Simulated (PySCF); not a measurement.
# AlH (SMILES [AlH]) at M06-2X/def2-TZVPPD

Aim: the vertical ionisation energy of AlH at M06-2X/def2-TZVPPD, from 2 runs. The job is set up through a Python script.

Program for the calculation: PySCF 2.14.0.

5 further runs of the same task are left out: 1 that didn't finish, 4 set aside as unsound or not needed. Runs told in other sessions of the task aren't counted.

### 1 The system as given

AlH has 2 atoms, charge 0, and is taken as a singlet. As SMILES, `[AlH]`. Geometry: a GFN2-xTB relaxation, a rough one for these elements and not checked as a minimum.

Bond lengths: Al1–H2 1.613 Å.

### 2 A single-point energy at M06-2X/def2-TZVPPD

Input file job.py:

```python
# AlH
from pyscf import gto, dft

mol = gto.M(
    atom=[
    ('Al', (0.000000, 0.000000, 0.000000)),
    ('H', (0.000000, 0.000000, 1.613470)),
],
    basis='def2-tzvppd',
    max_memory=1860,
    verbose=4,
    charge=0,
)

mf = dft.RKS(mol)
mf.xc = 'm06-2x'
mf.grids.level = 5
mf.conv_tol = 1e-10
mf.kernel()
if not mf.converged:
    mf = mf.newton().run(mf.mo_coeff, mf.mo_occ)

etot = mf.e_tot
print('E(%s) = %.9f' % ('M06-2X', etot))
```

Started as:

```
OMP_NUM_THREADS=1 python job.py
```

What it wrote:

```text
PySCF version 2.14.0

[INPUT] num. atoms = 2
[INPUT] num. electrons = 14
[INPUT] charge = 0
[INPUT] spin (= nelec alpha-beta = 2S) = 0
[INPUT] symmetry False subgroup None
[INPUT] Mole.unit = angstrom
[INPUT] Symbol           X                Y                Z      unit          X                Y                Z       unit  Magmom
[INPUT]  1 Al     0.000000000000   0.000000000000   0.000000000000 AA    0.000000000000   0.000000000000   0.000000000000 Bohr   0.0
[INPUT]  2 H      0.000000000000   0.000000000000   1.613470000000 AA    0.000000000000   0.000000000000   3.049016410202 Bohr   0.0

nuclear repulsion = 4.26367006635388
number of shells = 23
number of NR pGTOs = 88
number of NR cGTOs = 65
basis = def2-tzvppd
ecp = {}

******** <class 'pyscf.dft.rks.RKS'> ********
method = RKS
initial guess = minao
damping factor = 0
level_shift factor = 0
DIIS = <class 'pyscf.scf.diis.CDIIS'>
diis_start_cycle = 1
diis_space = 8
diis_damp = 0
SCF conv_tol = 1e-10
SCF conv_tol_grad = None
SCF max_cycles = 50
direct_scf = True
direct_scf_tol = 1e-13
XC library pyscf.dft.libxc version 7.0.0
    S. Lehtola, C. Steigemann, M. J.T. Oliveira, and M. A.L. Marques.,  SoftwareX 7, 1–5 (2018)
XC functionals = m06-2x
    Y. Zhao and D. G. Truhlar.,  Theor. Chem. Acc. 120, 215 (2008)
    Y. Zhao and D. G. Truhlar.,  Theor. Chem. Acc. 120, 215 (2008)
radial grids:
    Treutler-Ahlrichs [JCP 102, 346 (1995); DOI:10.1063/1.469408] (M4) radial grids

becke partition: Becke, JCP 88, 2547 (1988); DOI:10.1063/1.454033
pruning grids: <function nwchem_prune>
grids dens level: 5
symmetrized grids: False
atomic radii adjust function: <function treutler_atomic_radii_adjust>
small_rho_cutoff = 0
Set gradient conv threshold to 1e-05
Initial guess from minao.
tot grids = 66592
init E= -242.806699804631
  HOMO = -0.196464591417588  LUMO = -0.0542340078489039  gap/eV = 3.87029
cycle= 1 E= -242.951355355835  delta_E= -0.145  |g|= 0.128  |ddm|= 0.834
  HOMO = -0.244117059587632  LUMO = -0.0420558127791961  gap/eV = 5.49837
cycle= 2 E= -242.957336216144  delta_E= -0.00598  |g|= 0.0495  |ddm|= 0.307
  HOMO = -0.244276616028914  LUMO = -0.0368091419473486  gap/eV = 5.64548
cycle= 3 E= -242.95782701889  delta_E= -0.000491  |g|= 0.00788  |ddm|= 0.0631
  HOMO = -0.244910453544932  LUMO = -0.036514587687542  gap/eV = 5.67074
cycle= 4 E= -242.957841666111  delta_E= -1.46e-05  |g|= 0.0016  |ddm|= 0.0202
  HOMO = -0.244952919922094  LUMO = -0.036663085856603  gap/eV = 5.66786
cycle= 5 E= -242.957842840161  delta_E= -1.17e-06  |g|= 0.000314  |ddm|= 0.00485
  HOMO = -0.244943796435948  LUMO = -0.0366696462298634  gap/eV = 5.66743
cycle= 6 E= -242.957842882211  delta_E= -4.21e-08  |g|= 7.08e-05  |ddm|= 0.000892
  HOMO = -0.244941611860032  LUMO = -0.0366665627733837  gap/eV = 5.66745
cycle= 7 E= -242.957842883412  delta_E= -1.2e-09  |g|= 7.69e-06  |ddm|= 0.000141
  HOMO = -0.244942302175579  LUMO = -0.036666654538605  gap/eV = 5.66747
cycle= 8 E= -242.957842883456  delta_E= -4.35e-11  |g|= 1.21e-06  |ddm|= 3.6e-05
  HOMO = -0.244942256679957  LUMO = -0.0366666940874081  gap/eV = 5.66747
Extra cycle  E= -242.957842883458  delta_E= -2.61e-12  |g|= 2.99e-07  |ddm|= 5.08e-06
converged SCF energy = -242.957842883458
E(M06-2X) = -242.957842883
```

Wall time 4.2 s (1 thread of Arm Neoverse V2, shared host); peak memory 0.33 GiB.

### 3 The doublet cation at the same level

Input file input.py:

```python
from pyscf import gto, dft

molecule = gto.M(
    atom=[
    ('Al', (0.000000, 0.000000, 0.000000)),
    ('H', (0.000000, 0.000000, 1.613470)),
],
    spin=1,
    max_memory=1860,
    verbose=4,
    charge=1,
    basis='def2-tzvppd',
)

myscf = dft.UKS(molecule, xc='m06-2x')
myscf.grids.level = 5
myscf.conv_tol = 1e-10
myscf.kernel()
if not myscf.converged:
    myscf = myscf.newton().run(myscf.mo_coeff, myscf.mo_occ)

e_tot = myscf.e_tot
print('E = %.10f Eh' % e_tot)
```

Started as:

```
OMP_NUM_THREADS=1 python input.py
```

What it wrote:

```text
PySCF version 2.14.0

[INPUT] num. atoms = 2
[INPUT] num. electrons = 13
[INPUT] charge = 1
[INPUT] spin (= nelec alpha-beta = 2S) = 1
[INPUT] symmetry False subgroup None
[INPUT] Mole.unit = angstrom
[INPUT] Symbol           X                Y                Z      unit          X                Y                Z       unit  Magmom
[INPUT]  1 Al     0.000000000000   0.000000000000   0.000000000000 AA    0.000000000000   0.000000000000   0.000000000000 Bohr   0.0
[INPUT]  2 H      0.000000000000   0.000000000000   1.613470000000 AA    0.000000000000   0.000000000000   3.049016410202 Bohr   0.0

nuclear repulsion = 4.26367006635388
number of shells = 23
number of NR pGTOs = 88
number of NR cGTOs = 65
basis = def2-tzvppd
ecp = {}

[... 76 lines left out ...]
converged SCF energy = -242.65973709521  <S^2> = 0.75830987  2S+1 = 2.0082927
E = -242.6597370952 Eh
```

Wall time 9.3 s (1 thread of Arm Neoverse V2, shared host); peak memory 0.34 GiB.

### 4 Summary of results

At M06-2X/def2-TZVPPD:

```
                                          quantity          value
                         singlet AlH: total energy  -242.95784 Eh
                        singlet AlH: dipole moment         0.08 D
                          singlet AlH: HOMO energy       -6.67 eV
                          singlet AlH: LUMO energy       -1.00 eV
                        singlet AlH: HOMO–LUMO gap        5.67 eV
                      doublet cation: total energy  -242.65974 Eh
doublet cation: HOMO energy (highest over α and β)      -15.04 eV
 doublet cation: LUMO energy (lowest over α and β)      -10.02 eV
                              doublet cation: ⟨S²⟩          0.758
vertical ionisation energy (to the doublet cation)       8.112 eV
```

In words: The vertical ionisation energy comes to 8.11 eV (187 kcal/mol). −ε(HOMO) before ionisation, 6.67 eV, is 1.45 eV below this ionisation energy.
